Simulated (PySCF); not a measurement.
PySCF input for LiF, SMILES [Li][F], PBE/def2-TZVPD. The structure is a stationary point at PBE0-D3(BJ)/def2-TZVPD.

```python
import numpy as np
from pyscf import gto, scf, dft, lo
from pyscf.data import radii
from pyscf.prop.polarizability import rks as pol

mol = gto.M(
    atom='''
    Li    0.00000000    0.00000000   -1.17596896
    F     0.00000000    0.00000000    0.39198965
    ''',
    basis='def2-TZVPD',
    charge=0,
    spin=0,
    symmetry=True,
    symmetry_subgroup='C2v',
    max_memory=1600,
    verbose=4,
)
mf = dft.RKS(mol, xc='pbe').density_fit(auxbasis='def2-universal-jkfit')
mf.grids.level = 3
mf.conv_tol = 1e-10
mf.max_cycle = 100
mf.kernel()
mf.analyze()

# [left out here: the lines that compute and print the populations, bond orders and multipoles]
```

Program output:

```
PySCF version 2.14.0

[INPUT] verbose = 4
[INPUT] num. atoms = 2
[INPUT] num. electrons = 12
[INPUT] charge = 0
[INPUT] spin (= nelec alpha-beta = 2S) = 0
[INPUT] symmetry True subgroup C2v
[INPUT] Mole.unit = angstrom
[INPUT] Symbol           X                Y                Z      unit          X                Y                Z       unit  Magmom
[INPUT]  1 Li     0.000000000000   0.000000000000  -1.175968960000 AA    0.000000000000   0.000000000000  -2.222259265390 Bohr   0.0
[INPUT]  2 F      0.000000000000   0.000000000000   0.391989650000 AA    0.000000000000   0.000000000000   0.740753082164 Bohr   0.0

nuclear repulsion = 9.11234812176579
point group symmetry = Coov, use subgroup C2v
symmetry origin: [ 0.00000000e+00  0.00000000e+00 -4.72431531e-09]
symmetry axis x: [1. 0. 0.]
symmetry axis y: [0. 1. 0.]
symmetry axis z: [0. 0. 1.]
num. orbitals of irrep A1 = 27
num. orbitals of irrep A2 = 4
num. orbitals of irrep B1 = 13
num. orbitals of irrep B2 = 13
number of shells = 23
number of NR pGTOs = 78
number of NR cGTOs = 57
basis = def2-TZVPD
ecp = {}


******** <class 'pyscf.df.df_jk.DFSymAdaptedRKS'> ********
method = DFSymAdaptedRKS
initial guess = minao
damping factor = 0
level_shift factor = 0
DIIS = <class 'pyscf.scf.diis.CDIIS'>
diis_start_cycle = 1
diis_space = 8
diis_damp = 0
SCF conv_tol = 1e-10
SCF conv_tol_grad = None
SCF max_cycles = 100
direct_scf = False
XC library pyscf.dft.libxc version 7.1.2
    S. Lehtola, C. Steigemann, M. J. T. Oliveira, and M. A. L. Marques,  SoftwareX 7, 1–5 (2018)
XC functionals = pbe
    J. P. Perdew, K. Burke, and M. Ernzerhof,  Phys. Rev. Lett. 77, 3865 (1996)
    J. P. Perdew, K. Burke, and M. Ernzerhof,  Phys. Rev. Lett. 78, 1396 (1997)
    J. P. Perdew, K. Burke, and M. Ernzerhof,  Phys. Rev. Lett. 77, 3865 (1996)
    J. P. Perdew, K. Burke, and M. Ernzerhof,  Phys. Rev. Lett. 78, 1396 (1997)
radial grids:
    Treutler-Ahlrichs [JCP 102, 346 (1995); DOI:10.1063/1.469408] (M4) radial grids

becke partition: Becke, JCP 88, 2547 (1988); DOI:10.1063/1.454033
pruning grids: <function nwchem_prune>
grids dens level: 3
symmetrized grids: True
atomic radii adjust function: <function treutler_atomic_radii_adjust>
small_rho_cutoff = 0
Freeze 0 electrons in irreps []
    12 free electrons in irreps A1 A2 B1 B2
Set gradient conv threshold to 1e-05
Initial guess from minao.
tot grids = 27984
init E= -107.189846707799
HOMO (B2) = -0.482382805736185  LUMO (A1) = -0.0925408732925632  gap/eV = 10.60814
cycle= 1 E= -107.218324579094  delta_E= -0.0285  |g|= 0.869  |ddm|= 0.764
HOMO (B2) = -0.0180142237844026  LUMO (A1) = 0.00870089871930355  gap/eV = 0.72696
cycle= 2 E= -101.22833882561  delta_E= 5.99  |g|= 4.34  |ddm|= 2.45
HOMO (B1) = -0.27863575962974  LUMO (A1) = -0.0448350764332233  gap/eV = 6.36204
cycle= 3 E= -107.348950313692  delta_E= -6.12  |g|= 0.143  |ddm|= 2.34
HOMO (B1) = -0.210991710348808  LUMO (A1) = -0.0522909751994476  gap/eV = 4.31847
cycle= 4 E= -107.350671250327  delta_E= -0.00172  |g|= 0.0838  |ddm|= 0.112
HOMO (B1) = -0.220528373764033  LUMO (A1) = -0.0553527630771313  gap/eV = 4.49466
cycle= 5 E= -107.35183613688  delta_E= -0.00116  |g|= 0.021  |ddm|= 0.0281
HOMO (B2) = -0.22321507214902  LUMO (A1) = -0.0562576784093025  gap/eV = 4.54314
cycle= 6 E= -107.351900619871  delta_E= -6.45e-05  |g|= 0.00664  |ddm|= 0.00604
HOMO (B2) = -0.224140512526993  LUMO (A1) = -0.0563771070573011  gap/eV = 4.56507
cycle= 7 E= -107.351907664271  delta_E= -7.04e-06  |g|= 0.000671  |ddm|= 0.00236
HOMO (B2) = -0.22423805093057  LUMO (A1) = -0.0563635125448272  gap/eV = 4.56810
cycle= 8 E= -107.351907736673  delta_E= -7.24e-08  |g|= 1.97e-05  |ddm|= 0.00027
HOMO (B1) = -0.224234594971685  LUMO (A1) = -0.0563608607822559  gap/eV = 4.56808
cycle= 9 E= -107.351907736748  delta_E= -7.58e-11  |g|= 9.56e-07  |ddm|= 9.3e-06
HOMO (B2) = -0.224234074207625  LUMO (A1) = -0.0563604017225998  gap/eV = 4.56808
Extra cycle  E= -107.351907736748  delta_E= 5.97e-13  |g|= 1.93e-06  |ddm|= 1.16e-06
converged SCF energy = -107.351907736748
**** SCF Summaries ****
Total Energy =                        -107.351907736747819
Nuclear Repulsion Energy =               9.112348121765791
One-electron Energy =                 -169.073360933689059
Two-electron Energy =                   52.609105075175457
Two-electron Coulomb Energy =           64.898872837056587
DFT Exchange-Correlation Energy =      -12.289767761881130
HOMO-LUMO gap [eV] =                     4.568075304585076
Wave-function symmetry = A1
occupancy for each irrep:     A1   A2   B1   B2
                               4    0    1    1
**** MO energy ****
MO #1 (A1 #1), energy= -24.0961357599325 occ= 2
MO #2 (A1 #2), energy= -1.85914744027242 occ= 2
MO #3 (A1 #3), energy= -0.900018779945988 occ= 2
MO #4 (A1 #4), energy= -0.235472794268127 occ= 2
MO #5 (B1 #1), energy= -0.224234074207625 occ= 2
MO #6 (B2 #1), energy= -0.224234074207625 occ= 2
MO #7 (A1 #5), energy= -0.0563604017225998 occ= 0
MO #8 (B1 #2), energy= 0.00674736305951881 occ= 0
MO #9 (B2 #2), energy= 0.00674736305951831 occ= 0
MO #10 (A1 #6), energy= 0.0245292207048021 occ= 0
MO #11 (A1 #7), energy= 0.0671003285993635 occ= 0
MO #12 (B1 #3), energy= 0.079609645292618 occ= 0
MO #13 (B2 #3), energy= 0.0796096452926178 occ= 0
MO #14 (A1 #8), energy= 0.142913629871417 occ= 0
MO #15 (B1 #4), energy= 0.153349558318571 occ= 0
MO #16 (B2 #4), energy= 0.153349558318567 occ= 0
MO #17 (A1 #9), energy= 0.153926996018783 occ= 0
MO #18 (A1 #10), energy= 0.325177859442952 occ= 0
MO #19 (B1 #5), energy= 0.435110699304409 occ= 0
MO #20 (B2 #5), energy= 0.435110699304408 occ= 0
MO #21 (A1 #11), energy= 0.492950795642599 occ= 0
MO #22 (A2 #1), energy= 0.49295189707016 occ= 0
MO #23 (A1 #12), energy= 0.598663131124191 occ= 0
MO #24 (A1 #13), energy= 0.673655774902031 occ= 0
MO #25 (B1 #6), energy= 0.687235894780216 occ= 0
MO #26 (B2 #6), energy= 0.687235894780215 occ= 0
MO #27 (B1 #7), energy= 0.778777350404745 occ= 0
MO #28 (B2 #7), energy= 0.778777350404747 occ= 0
MO #29 (A1 #14), energy= 0.864962704968349 occ= 0
MO #30 (A1 #15), energy= 1.11327463766867 occ= 0
MO #31 (A1 #16), energy= 1.7445023550676 occ= 0
MO #32 (A1 #17), energy= 2.26028706043062 occ= 0
MO #33 (A2 #2), energy= 2.26029501814918 occ= 0
MO #34 (B1 #8), energy= 2.27560833608398 occ= 0
MO #35 (B2 #8), energy= 2.27560833608398 occ= 0
MO #36 (A1 #18), energy= 2.46787523354832 occ= 0
MO #37 (B1 #9), energy= 3.30818428796718 occ= 0
MO #38 (B2 #9), energy= 3.30818428796717 occ= 0
MO #39 (A1 #19), energy= 3.32974025188787 occ= 0
MO #40 (A1 #20), energy= 4.05018875140112 occ= 0
MO #41 (B1 #10), energy= 5.75321756520157 occ= 0
MO #42 (B2 #10), energy= 5.75321756520157 occ= 0
MO #43 (A1 #21), energy= 5.93041649945751 occ= 0
MO #44 (A1 #22), energy= 6.86114537653894 occ= 0
MO #45 (A2 #3), energy= 6.8614445721283 occ= 0
MO #46 (B1 #11), energy= 6.87065810078421 occ= 0
MO #47 (B2 #11), energy= 6.87065810078421 occ= 0
MO #48 (B1 #12), energy= 6.87409710444086 occ= 0
MO #49 (B2 #12), energy= 6.87409710444086 occ= 0
MO #50 (A1 #23), energy= 6.98001116838719 occ= 0
MO #51 (A2 #4), energy= 8.40964432886146 occ= 0
MO #52 (A1 #24), energy= 8.40967113044119 occ= 0
MO #53 (B1 #13), energy= 8.42626579225411 occ= 0
MO #54 (B2 #13), energy= 8.4262657922541 occ= 0
MO #55 (A1 #25), energy= 8.50975746844719 occ= 0
MO #56 (A1 #26), energy= 14.4167500350704 occ= 0
MO #57 (A1 #27), energy= 56.5617476398179 occ= 0
 ** Mulliken pop on meta-lowdin orthogonal AOs  **
 ** Mulliken pop  **
pop of  0 Li 1s           1.99851
pop of  0 Li 2s           0.05667
pop of  0 Li 3s           0.00022
pop of  0 Li 4s           0.00029
pop of  0 Li 5s           0.00012
pop of  0 Li 2px          0.01209
pop of  0 Li 2py          0.01209
pop of  0 Li 2pz          0.00506
pop of  0 Li 3px          0.00414
pop of  0 Li 3py          0.00414
pop of  0 Li 3pz          0.00999
pop of  0 Li 4px          0.00036
pop of  0 Li 4py          0.00036
pop of  0 Li 4pz          0.00001
pop of  0 Li 5px          0.00038
pop of  0 Li 5py          0.00038
pop of  0 Li 5pz          0.00322
pop of  1 F 1s            1.99995
pop of  1 F 2s            1.94954
pop of  1 F 3s            0.00193
pop of  1 F 4s            0.00006
pop of  1 F 5s            0.00031
pop of  1 F 6s            0.00029
pop of  1 F 2px           1.95886
pop of  1 F 2py           1.95886
pop of  1 F 2pz           1.96290
pop of  1 F 3px           0.01852
pop of  1 F 3py           0.01852
pop of  1 F 3pz           0.00814
pop of  1 F 4px           0.00091
pop of  1 F 4py           0.00091
pop of  1 F 4pz           0.00041
pop of  1 F 5px           0.00013
pop of  1 F 5py           0.00013
pop of  1 F 5pz           0.00109
pop of  1 F 3dxy          0.00000
pop of  1 F 3dyz          0.00143
pop of  1 F 3dz^2         0.00097
pop of  1 F 3dxz          0.00143
pop of  1 F 3dx2-y2       0.00000
pop of  1 F 4dxy          0.00000
pop of  1 F 4dyz          0.00169
pop of  1 F 4dz^2         0.00016
pop of  1 F 4dxz          0.00169
pop of  1 F 4dx2-y2       0.00000
pop of  1 F 5dxy          0.00000
pop of  1 F 5dyz          0.00149
pop of  1 F 5dz^2         0.00014
pop of  1 F 5dxz          0.00149
pop of  1 F 5dx2-y2       0.00000
pop of  1 F 4f-3          0.00000
pop of  1 F 4f-2          0.00000
pop of  1 F 4f-1          0.00001
pop of  1 F 4f+0          0.00001
pop of  1 F 4f+1          0.00001
pop of  1 F 4f+2          0.00000
pop of  1 F 4f+3          0.00000
 [note: PySCF takes these on meta-Lowdin orbitals]
 ** Mulliken atomic charges  **
charge of    0Li =      0.89198
charge of    1F =     -0.89198
Dipole moment(X, Y, Z, Debye):  0.00000,  0.00000, -6.13045
Mulliken charges [ 0.8456 -0.8456] spin [0. 0.]
lowdin charges [ 0.7535 -0.7535] spin [0. 0.]
meta_lowdin charges [ 0.892 -0.892] spin [0. 0.]
IAO charges [ 0.9388 -0.9388] spin [0. 0.]
bond order Li1-F2: Mayer 0.321, Wiberg (Lowdin) 0.755
dipole / D [ 0.      0.     -6.1304] traceless quadrupole (Buckingham) / D A [[-3.2415  0.      0.    ]
 [ 0.     -3.2415  0.    ]
 [ 0.      0.      6.4831]]
ESP charges [ 0.7959 -0.7959]
Isotropic polarizability 11.3375781324
Polarizability anisotropy 0.743754102825
```

The run converged.

Cost: roughly 2.7 core-seconds.
